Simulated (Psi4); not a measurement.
# CClF3 (SMILES FC(F)(F)Cl): BHLYP/def2-SVPD

Aim: the vertical ionisation energy of CClF3 at BHLYP/def2-SVPD, from 2 runs. 

Program for the calculation: Psi4 1.11.

1 further run of the same task is left out (it didn't finish).

**The experiment to reproduce.**

NIST CCCBDB quotes, for the gas: dipole moment 0.5 D.

The runs below are set against these values where they give the same quantity.

### Step 1. The molecule

CClF3 has 5 atoms, charge 0, and is taken as a singlet. SMILES: `FC(F)(F)Cl`. Geometry: relaxed at PBE0-D4/def2-TZVP.

Bond lengths: F1–C2 1.322 Å, C2–F3 1.322 Å, C2–F4 1.322 Å, C2–Cl5 1.756 Å. Angles: F1–C2–F3 108.7°, F1–C2–F4 108.7°, F1–C2–Cl5 110.2°, F3–C2–F4 108.7°, F3–C2–Cl5 110.2°, F4–C2–Cl5 110.2°.

### Step 2. Energy and forces at BHLYP/def2-SVPD

calc.dat

```
memory 1.6 GB

molecule m {
  0 1
  F
  C 1 R2
  F 2 R3 1 A3
  F 2 R4 1 A4 3 D4
  Cl 2 R5 1 A5 3 D5

  R2 = 1.321717
  R3 = 1.32177
  A3 = 108.70687
  R4 = 1.321754
  A4 = 108.70932
  D4 = -118.17671
  R5 = 1.755526
  A5 = 110.225
  D5 = 120.90719
  symmetry c1
}

set {
  puream true
  e_convergence 1e-09
  d_convergence 1e-08
  scf_type pk
  dft_radial_points 99
  dft_spherical_points 590
}

energy_value, wavefunction = gradient("bhhlyp/def2-SVPD", return_wfn=True)
oeprop(wavefunction, "LOWDIN_CHARGES", "DIPOLE", "MAYER_INDICES", title="BHHLYP")
```

Run with:

```sh
psi4 calc.dat calc.out -n 1
```

calc.out, shortened:

```text
[...]
  Running in c1 symmetry.
[...]
  Nuclear repulsion =  251.228641838567256
[...]
  Multiplicity = 1
[...]
  Nalpha       = 25
  Nbeta        = 25
[...]
    Number of basis functions: 116
[...]
   @RKS iter   1:  -797.21363285603502    3.24167e-02   4.80077e-03 ADIIS/DIIS
[...]
   @RKS iter  10:  -797.32210455500456   -2.95586e-12   6.11157e-09 DIIS
[...]
    Orbital Energies [Eh]
    ---------------------
    Doubly Occupied:
       1A   -102.828395     2A    -25.392153     3A    -25.392144
       4A    -25.392125     5A    -10.938470     6A     -9.939846
       7A     -7.598161     8A     -7.589853     9A     -7.589853
      10A     -1.518705    11A     -1.418086    12A     -1.418065
      13A     -1.023813    14A     -0.829866    15A     -0.741876
      16A     -0.741870    17A     -0.703360    18A     -0.613675
      19A     -0.613673    20A     -0.574835    21A     -0.574827
      22A     -0.550136    23A     -0.513764    24A     -0.426952
      25A     -0.426950
[...]
  @RKS Final Energy:  -797.32210455500456
   => Energetics <=
    Nuclear Repulsion Energy =            251.2286418385672562
    One-Electron Energy =               -1602.3947365274364074
    Two-Electron Energy =                 587.3175918039402177
    DFT Exchange-Correlation Energy =     -33.4736016700755741
    Empirical Dispersion Energy =           0.0000000000000000
    VV10 Nonlocal Energy =                  0.0000000000000000
    Total Energy =                       -797.3221045550045574
[...]
  -Total Gradient:
     Atom            X                  Y                   Z
    ------   -----------------  -----------------  -----------------
       1        0.000580961339     0.000346004675    -0.010185273978
       2        0.005457515957     0.003290798228     0.002319953796
       3        0.000585940225    -0.009562636514     0.003604154930
       4       -0.008157485219     0.005024785869     0.003613456326
       5        0.001531498509     0.000907677616     0.000656044904
[...]
 Multipole Moments:
 ------------------------------------------------------------------------------------
     Multipole            Electronic (a.u.)      Nuclear  (a.u.)        Total (a.u.)
 ------------------------------------------------------------------------------------
 L = 1.  Multiply by 2.5417464519 to convert [e a0] to [Debye]
 Dipole X            :         -0.6160978            0.7724542            0.1563564
 Dipole Y            :         -0.3687912            0.4624747            0.0936836
 Dipole Z            :         -0.2646136            0.3316778            0.0670643
 Magnitude           :                                                    0.1942203
[...]
```

Wall time 15 s (1 thread of Intel Xeon 6975P-C (Granite Rapids), shared host); peak memory 0.67 GiB.

### Step 3. The doublet cation

calc.in

```
memory 1.6 GB

molecule m {
  1 2
  F
  C 1 1.321717
  F 2 1.32177 1 108.70687
  F 2 1.321754 1 108.70932 3 -118.17671
  Cl 2 1.755526 1 110.225 3 120.90719
  symmetry c1
  no_reorient
  no_com
}

set basis def2-SVPD
set reference uks
set puream true
set e_convergence 1e-09
set d_convergence 1e-08
set scf_type pk
set dft_radial_points 99
set dft_spherical_points 590
set maxiter 100

e, wfn = gradient('bhhlyp', return_wfn=True)
oeprop(wfn, 'WIBERG_LOWDIN_INDICES', 'MAYER_INDICES', 'LOWDIN_CHARGES')
```

Run with:

```sh
psi4 -n 1 calc.in calc.out
```

calc.out, shortened:

```text
[...]
  Running in c1 symmetry.
[...]
  Nuclear repulsion =  251.228641838567256
[...]
  Multiplicity = 2
[...]
  Nalpha       = 25
  Nbeta        = 24
[...]
    Number of basis functions: 116
[...]
   @UKS iter   1:  -796.69307947331606    5.52970e-01   5.23467e-03 ADIIS/DIIS
[...]
   @UKS iter  14:  -796.84060618580588   -1.52340e-11   9.48699e-09 DIIS
[...]
   @S^2 Observed:                7.543890656E-01
[...]
  @UKS Final Energy:  -796.84060618580588
   => Energetics <=
    Nuclear Repulsion Energy =            251.2286418385672562
    One-Electron Energy =               -1588.0386449780046405
    Two-Electron Energy =                 573.2384343851254016
    DFT Exchange-Correlation Energy =     -33.2690374314939064
    Empirical Dispersion Energy =           0.0000000000000000
    VV10 Nonlocal Energy =                  0.0000000000000000
    Total Energy =                       -796.8406061858058820
[...]
 Multipole Moments:
 ------------------------------------------------------------------------------------
     Multipole            Electronic (a.u.)      Nuclear  (a.u.)        Total (a.u.)
 ------------------------------------------------------------------------------------
 L = 1.  Multiply by 2.5417464519 to convert [e a0] to [Debye]
 Dipole X            :          0.7157957            0.7724542            1.4882498
 Dipole Y            :          0.4016665            0.4624747            0.8641412
 Dipole Z            :          0.3023870            0.3316778            0.6340648
 Magnitude           :                                                    1.8340299
[...]
  -Total Gradient:
     Atom            X                  Y                   Z
    ------   -----------------  -----------------  -----------------
       1       -0.016644534608    -0.011211396100    -0.033732288935
       2        0.105783211283     0.055950390649     0.044140320306
       3       -0.020348323258    -0.035549957346    -0.001500943042
       4       -0.037514956364     0.004048526112     0.003555230668
       5       -0.031276613061    -0.013231057643    -0.012454139241
[...]
```

Run time: 26 s. Hardware: 1 thread of Intel Xeon 6975P-C (Granite Rapids), shared host; peak memory 0.67 GiB.

### Step 4. Outcome

At BHLYP/def2-SVPD:

| quantity | value |
| --- | --- |
| singlet CClF3: total energy | -797.32210 Eh |
| singlet CClF3: dipole moment | 0.49 D |
| singlet CClF3: HOMO energy | -11.62 eV |
| singlet CClF3: LUMO energy | 0.71 eV |
| singlet CClF3: HOMO–LUMO gap | 12.33 eV |
| singlet CClF3: largest force on an atom | 0.527 eV/Å |
| doublet cation: total energy | -796.84061 Eh |
| doublet cation: HOMO energy (highest over α and β) | -20.44 eV |
| doublet cation: LUMO energy (lowest over α and β) | -14.62 eV |
| doublet cation: ⟨S²⟩ | 0.754 |
| doublet cation: largest force on an atom | 6.559 eV/Å |
| vertical ionisation energy (to the doublet cation) | 13.102 eV |

Removing an electron at fixed nuclei costs 13.10 eV (1264 kJ/mol). The largest force (singlet CClF3) is 0.53 eV/Å: the shape isn't a stationary point for this species at this level. The negative HOMO energy of the first species, 11.62 eV, lies 1.48 eV below that difference. At BHLYP/def2-SVPD: Experiment gives 0.50 D for the dipole moment (NIST CCCBDB), so the computed value is within 0.01 D.
